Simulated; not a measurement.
**Cubic anti-perovskite Sr3SbN (structure not from a measured cell): band gap by level of theory**

The reference, 1.15 eV (measured, temperature not stated, the source names no phase, no zero-point or thermal correction; as tabulated in Monga et al. (2024), arXiv:2404.16494), is not set against levels without spin–orbit coupling, which matters for this solid.

| level (code) | value (eV) |
|---|---|
| LDA | 0.18 |
| PBEsol+SOC | 0.12 (direct) |
| r²SCAN+SOC | 0.47 (direct) |
| HSE06 | 0.92 |
| PBE0 | [?] |

**Question.** Some entries are withheld; supply them.

**Answer.** 
- PBE0, value (eV): 1.55

Computed values are for a static lattice. Spin–orbit coupling is included only where a level's name says +SOC; with heavier elements it mostly lowers gaps and can invert bands.  Values are at the PBEsol cell. Cutoffs and k meshes differ between the levels. The program's density-functional and Hartree–Fock values are scalar-relativistic unless marked +SOC, with PAW data made under PBE.
